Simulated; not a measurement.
**The nitrogen atom (quartet): density functionals in def2-SVP**

What do functionals of several rungs give for the nitrogen atom (quartet)?

Program: an electronic-structure code, Gaussian basis. Level of theory: def2-SVP, all electrons in the functionals, frozen cores in the correlation of double hybrids and RPA. These are calculated values, not measurements.

The runs, in order: SPW92, PBE, BLYP, revPBE, r2SCAN, B97M-V, PBE0, B3LYP, r2SCANh, r2SCAN0, BHLYP, CAM-B3LYP, wB97X-V, wB97M-V, HSE06, B2PLYP, PBE-QIDH, RPA-PBE.

### 1 The atom

A free atom, in its lowest state of this spin that the program finds.

1 atom, charge 0, spin multiplicity 4.

No dispersion term is added; B97M-V, wB97X-V, wB97M-V hold VV10 nonlocal correlation. B3LYP takes the VWN-RPA correlation. HSE06 is the plane-wave form.

### 2 SPW92 (unrestricted)

Contents of in.yaml:

```yaml
crystal:
  periodic: [false, false, false]
  atoms:
    - {symbol: N, position_ang: [0.000000, 0.000000, 0.000000]}
basis:
  gaussian: {orbitals: def2-SVP}
magnetization: {spin_polarized: true, initial_magnetization: 3}
hamiltonian: {xc: {name: SPW92}}
```

The run is started by

```bash
> dft run in.yaml --threads 1 --pin off --events-out ev --progress --plain --max-ram 2393MiB
```

Output:

```text
Functional definition: SPW92
  name "SPW92"
  cite "Dirac, Proc. Camb. Phil. Soc. 26, 376 (1930) doi:10.1017/S0305004100016108"
  cite "Slater, Phys. Rev. 81, 385 (1951) doi:10.1103/PhysRev.81.385"
  cite "Perdew & Wang, Phys. Rev. B 45, 13244 (1992) doi:10.1103/PhysRevB.45.13244"
  exchange = slater_x
  correlation = pw_c
70 factors; integrals over basis functions are off by at most 1.4e-4 eV
mean field evaluation 1: about -1470.9569 eV, gradient 6.0e0 eV
mean field evaluation 2: about -1471.0299 eV, gradient 4.8e0 eV
mean field evaluation 4: about -1471.1494 eV, gradient 8.5e-3 eV
mean field evaluation 8: about -1471.1493 eV, gradient 5.9e-6 eV
mean field -1471.14928687 eV, -54.0637391117 hartree, gradient 5.9e-6 eV, S^2 3.752701; 0 other end points of the search recorded, 0 dependent functions left out
reference -1471.14929338 eV, -54.0637393508 hartree; 5, 2 occupied and 9, 12 virtual orbitals, 70 factors
Total energy: -1471.14929338 eV, -54.0637393508 hartree
```

It took 0.12 s on 1 thread of Intel Xeon Platinum 8488C, shared host.

From the report: ⟨S²⟩ of the determinant 3.753 (pure quartet: 3.75).

### 3 PBE (unrestricted)

Edit in.yaml of step 2 so:

```diff
@@ -7,2 +7,3 @@
 magnetization: {spin_polarized: true, initial_magnetization: 3}
-hamiltonian: {xc: {name: SPW92}}
+hamiltonian: {xc: {name: PBE}}
+output: {orbitals: {seedname: orbitals}}
```

Launched as before.

Output:

```text
Functional definition: PBE
  name "PBE"
  cite "Perdew, Burke & Ernzerhof, Phys. Rev. Lett. 77, 3865 (1996) doi:10.1103/PhysRevLett.77.3865"
  parent pbe
  parameter kappa = 0.804
  parameter beta = 0.06672455060314922
  exchange = pbe_x(kappa = kappa, mu = beta*pi^2/3)
  correlation = pbe_c(beta = beta)
70 factors; integrals over basis functions are off by at most 1.4e-4 eV
mean field evaluation 1: about -1481.9075 eV, gradient 6.2e0 eV
mean field evaluation 2: about -1481.9942 eV, gradient 4.7e0 eV
mean field evaluation 4: about -1482.1113 eV, gradient 1.4e-2 eV
mean field evaluation 8: about -1482.1111 eV, gradient 9.3e-6 eV
mean field -1482.11109189 eV, -54.4665780161 hartree, gradient 9.3e-6 eV, S^2 3.751994; 0 other end points of the search recorded, 0 dependent functions left out
reference -1482.11109928 eV, -54.4665782876 hartree; 5, 2 occupied and 9, 12 virtual orbitals, 70 factors
Total energy: -1482.11109928 eV, -54.4665782876 hartree
```

It took 0.18 s on 1 thread of Intel Xeon Platinum 8488C, shared host.

From the report: ⟨S²⟩ of the determinant 3.752 (pure quartet: 3.75).

### 4 BLYP (unrestricted)

Edit in.yaml of step 3 so:

```diff
@@ -7,3 +7,2 @@
 magnetization: {spin_polarized: true, initial_magnetization: 3}
-hamiltonian: {xc: {name: PBE}}
-output: {orbitals: {seedname: orbitals}}
+hamiltonian: {xc: {name: BLYP}}
```

The command is unchanged.

Output:

```text
Functional definition: BLYP
  name "BLYP"
  cite "Becke, Phys. Rev. A 38, 3098 (1988) doi:10.1103/PhysRevA.38.3098"
  cite "Lee, Yang & Parr, Phys. Rev. B 37, 785 (1988) doi:10.1103/PhysRevB.37.785"
  parameter beta = 0.0042
  parameter a = 0.04918
  parameter b = 0.132
  parameter c = 0.2533
  parameter d = 0.349
  exchange = b88_x(beta = beta)
  correlation = lyp_c(a = a, b = b, c = c, d = d)
70 factors; integrals over basis functions are off by at most 1.4e-4 eV
mean field evaluation 1: about -1483.3777 eV, gradient 6.8e0 eV
mean field evaluation 2: about -1483.4667 eV, gradient 5.5e0 eV
mean field evaluation 4: about -1483.6210 eV, gradient 1.6e-2 eV
mean field evaluation 8: about -1483.6207 eV, gradient 1.1e-5 eV
mean field -1483.62073869 eV, -54.5220565127 hartree, gradient 1.1e-5 eV, S^2 3.752420; 0 other end points of the search recorded, 0 dependent functions left out
reference -1483.62084099 eV, -54.5220602719 hartree; 5, 2 occupied and 9, 12 virtual orbitals, 70 factors
Total energy: -1483.62084099 eV, -54.5220602719 hartree
```

Wall time 0.12 s (1 thread of Intel Xeon Platinum 8488C, shared host).

From the report: ⟨S²⟩ of the determinant 3.752 (pure quartet: 3.75).

### 5 revPBE (unrestricted)

Edit in.yaml of step 4 so:

```diff
@@ -7,2 +7,2 @@
 magnetization: {spin_polarized: true, initial_magnetization: 3}
-hamiltonian: {xc: {name: BLYP}}
+hamiltonian: {xc: {name: revPBE}}
```

Launched as before.

Output:

```text
Functional definition: revPBE
  name "revPBE"
  cite "Zhang & Yang, Phys. Rev. Lett. 80, 890 (1998) doi:10.1103/PhysRevLett.80.890"
  cite "Perdew, Burke & Ernzerhof, Phys. Rev. Lett. 77, 3865 (1996) doi:10.1103/PhysRevLett.77.3865"
  parameter kappa = 1.245
  parameter beta = 0.06672455060314922
  exchange = pbe_x(kappa = kappa, mu = beta*pi^2/3)
  correlation = pbe_c(beta = beta)
70 factors; integrals over basis functions are off by at most 1.4e-4 eV
mean field evaluation 1: about -1483.4392 eV, gradient 6.0e0 eV
mean field evaluation 2: about -1483.5269 eV, gradient 4.5e0 eV
mean field evaluation 4: about -1483.6319 eV, gradient 1.1e-2 eV
mean field evaluation 8: about -1483.6317 eV, gradient 1.1e-5 eV
mean field -1483.63167090 eV, -54.5224582641 hartree, gradient 1.1e-5 eV, S^2 3.752135; 0 other end points of the search recorded, 0 dependent functions left out
reference -1483.63168009 eV, -54.5224586016 hartree; 5, 2 occupied and 9, 12 virtual orbitals, 70 factors
Total energy: -1483.63168009 eV, -54.5224586016 hartree
```

It took 0.12 s on 1 thread of Intel Xeon Platinum 8488C, shared host.

From the report: ⟨S²⟩ of the determinant 3.752 (pure quartet: 3.75).

### 6 r2SCAN (unrestricted)

Edit in.yaml of step 5 so:

```diff
@@ -7,2 +7,2 @@
 magnetization: {spin_polarized: true, initial_magnetization: 3}
-hamiltonian: {xc: {name: revPBE}}
+hamiltonian: {xc: {name: r2SCAN}}
```

Same command.

Output:

```text
Functional definition: r2SCAN
  name "r2SCAN"
  cite "Furness, Kaplan, Ning, Perdew & Sun, J. Phys. Chem. Lett. 11, 8208 (2020) doi:10.1021/acs.jpclett.0c02405"
  cite "Furness, Kaplan, Ning, Perdew & Sun, J. Phys. Chem. Lett. 11, 9248 (2020) doi:10.1021/acs.jpclett.0c03077"
  parent r2scan
  parameter k0 = 0.174
  parameter k1 = 0.065
  parameter a1 = 4.9479
  exchange = r2scan_x(k0 = k0, k1 = k1, a1 = a1)
  correlation = r2scan_c
70 factors; integrals over basis functions are off by at most 1.4e-4 eV
mean field evaluation 1: about -1483.3195 eV, gradient 4.9e0 eV
mean field evaluation 2: about -1483.3988 eV, gradient 2.9e0 eV
mean field evaluation 4: about -1483.4436 eV, gradient 5.1e-2 eV
mean field evaluation 8: about -1483.4397 eV, gradient 8.6e-4 eV
mean field -1483.43973994 eV, -54.5154049313 hartree, gradient 1.1e-5 eV, S^2 3.754621; 0 other end points of the search recorded, 0 dependent functions left out
reference -1483.43974213 eV, -54.5154050116 hartree; 5, 2 occupied and 9, 12 virtual orbitals, 70 factors
Total energy: -1483.43974213 eV, -54.5154050116 hartree
```

Run time: 0.45 s. Hardware: 1 thread of Intel Xeon Platinum 8488C, shared host.

From the report: ⟨S²⟩ of the determinant 3.755 (pure quartet: 3.75).

### 7 B97M-V (unrestricted)

Edit in.yaml of step 6 so:

```diff
@@ -7,2 +7,2 @@
 magnetization: {spin_polarized: true, initial_magnetization: 3}
-hamiltonian: {xc: {name: r2SCAN}}
+hamiltonian: {xc: {name: B97M-V}}
```

Same command.

Output, cut to the lines that bear on the results:

```text
Functional definition: B97M-V
  name "B97M-V"
  cite "Mardirossian & Head-Gordon, J. Chem. Phys. 142, 074111 (2015) doi:10.1063/1.4907719"
  cite "Becke, J. Chem. Phys. 107, 8554 (1997) doi:10.1063/1.475007"
  cite "Vydrov & Van Voorhis, J. Chem. Phys. 133, 244103 (2010) doi:10.1063/1.3521275"
  # Of w^i u^j: cxij and so on, Table III.
[...]
  gx(w, u) = cx00 + cx01*u + cx02*u^2 + (cx10 + cx11*u)*w
  gss(w, u) = css00 + css02*u^2 + css10*w + (css32*w^3 + css42*w^4)*u^2
  gos(w, u) = cos00 + cos01*u + cos03*u^3 + cos10*w + cos32*w^3*u^2
[...]
      + integral(e_c_pw_mod_opposite_spin*gos(b97_w_opposite, b97_u_opposite)) + vv10(b, c)
70 factors; integrals over basis functions are off by at most 1.4e-4 eV
[...]
mean field -1483.88306535 eV, -54.5316968397 hartree, gradient 2.5e-6 eV, S^2 3.757071; 0 other end points of the search recorded, 0 dependent functions left out
reference -1483.88307855 eV, -54.5316973245 hartree; 5, 2 occupied and 9, 12 virtual orbitals, 70 factors
Total energy: -1483.88307855 eV, -54.5316973245 hartree
```

Wall time 0.33 s (1 thread of Intel Xeon Platinum 8488C, shared host).

From the report: ⟨S²⟩ of the determinant 3.757 (pure quartet: 3.75).

### 8 PBE0 (unrestricted)

Edit in.yaml of step 7 so:

```diff
@@ -7,2 +7,3 @@
 magnetization: {spin_polarized: true, initial_magnetization: 3}
-hamiltonian: {xc: {name: B97M-V}}
+hamiltonian: {xc: {name: PBE0}}
+output: {orbitals: {seedname: orbitals}}
```

Same command.

Output:

```text
Functional definition: PBE0
  name "PBE0"
  cite "Adamo & Barone, J. Chem. Phys. 110, 6158 (1999) doi:10.1063/1.478522"
  cite "Perdew, Burke & Ernzerhof, Phys. Rev. Lett. 77, 3865 (1996) doi:10.1103/PhysRevLett.77.3865"
  parent pbe
  parameter a = 0.25
  parameter kappa = 0.804
  parameter beta = 0.06672455060314922
  exchange = (1 - a)*pbe_x(kappa = kappa, mu = beta*pi^2/3) + a*exact_x
  correlation = pbe_c(beta = beta)
70 factors; integrals over basis functions are off by at most 1.4e-4 eV
mean field evaluation 1: about -1482.3688 eV, gradient 3.9e0 eV
mean field evaluation 2: about -1482.4295 eV, gradient 1.9e0 eV
mean field evaluation 4: about -1482.4485 eV, gradient 8.0e-2 eV
mean field evaluation 8: about -1482.4485 eV, gradient 3.0e-4 eV
mean field -1482.44854442 eV, -54.4789791679 hartree, gradient 2.7e-7 eV, S^2 3.752521; 0 other end points of the search recorded, 0 dependent functions left out
reference -1482.44854994 eV, -54.4789793707 hartree; 5, 2 occupied and 9, 12 virtual orbitals, 70 factors
Total energy: -1482.44854994 eV, -54.4789793707 hartree
```

Wall time 0.18 s (1 thread of Intel Xeon Platinum 8488C, shared host).

From the report: ⟨S²⟩ of the determinant 3.753 (pure quartet: 3.75).

### 9 B3LYP (unrestricted)

Edit in.yaml of step 8 so:

```diff
@@ -7,3 +7,2 @@
 magnetization: {spin_polarized: true, initial_magnetization: 3}
-hamiltonian: {xc: {name: PBE0}}
-output: {orbitals: {seedname: orbitals}}
+hamiltonian: {xc: {name: B3LYP}}
```

The command is unchanged.

Output, cut to the lines that bear on the results:

```text
Functional definition: B3LYP
  name "B3LYP"
  cite "Stephens, Devlin, Chabalowski & Frisch, J. Phys. Chem. 98, 11623 (1994) doi:10.1021/j100096a001"
  cite "Becke, Phys. Rev. A 38, 3098 (1988) doi:10.1103/PhysRevA.38.3098"
  cite "Lee, Yang & Parr, Phys. Rev. B 37, 785 (1988) doi:10.1103/PhysRevB.37.785"
  cite "Vosko, Wilk & Nusair, Can. J. Phys. 58, 1200 (1980) doi:10.1139/p80-159"
[...]
70 factors; integrals over basis functions are off by at most 1.4e-4 eV
[...]
mean field -1484.04856854 eV, -54.5377789697 hartree, gradient 1.5e-6 eV, S^2 3.752921; 0 other end points of the search recorded, 0 dependent functions left out
reference -1484.04864365 eV, -54.5377817298 hartree; 5, 2 occupied and 9, 12 virtual orbitals, 70 factors
Total energy: -1484.04864365 eV, -54.5377817298 hartree
```

Wall time 0.15 s (1 thread of Intel Xeon Platinum 8488C, shared host).

From the report: ⟨S²⟩ of the determinant 3.753 (pure quartet: 3.75).

### 10 r2SCANh (unrestricted)

Edit in.yaml of step 9 so:

```diff
@@ -7,2 +7,2 @@
 magnetization: {spin_polarized: true, initial_magnetization: 3}
-hamiltonian: {xc: {name: B3LYP}}
+hamiltonian: {xc: {name: r2SCANh}}
```

Launched as before.

Output, cut to the lines that bear on the results:

```text
Functional definition: r2SCANh
  name "r2SCANh"
  cite "Bursch, Neugebauer, Ehlert & Grimme, J. Chem. Phys. 156, 134105 (2022) doi:10.1063/5.0086040"
  cite "Furness, Kaplan, Ning, Perdew & Sun, J. Phys. Chem. Lett. 11, 8208 (2020) doi:10.1021/acs.jpclett.0c02405"
  cite "Furness, Kaplan, Ning, Perdew & Sun, J. Phys. Chem. Lett. 11, 9248 (2020) doi:10.1021/acs.jpclett.0c03077"
  parent r2scan
[...]
70 factors; integrals over basis functions are off by at most 1.4e-4 eV
[...]
mean field -1483.44590120 eV, -54.5156313535 hartree, gradient 1.4e-5 eV, S^2 3.754682; 0 other end points of the search recorded, 0 dependent functions left out
reference -1483.44590320 eV, -54.5156314269 hartree; 5, 2 occupied and 9, 12 virtual orbitals, 70 factors
Total energy: -1483.44590320 eV, -54.5156314269 hartree
```

Run time: 0.45 s. Hardware: 1 thread of Intel Xeon Platinum 8488C, shared host.

From the report: ⟨S²⟩ of the determinant 3.755 (pure quartet: 3.75).

(Part 1 of 2 ends here.)
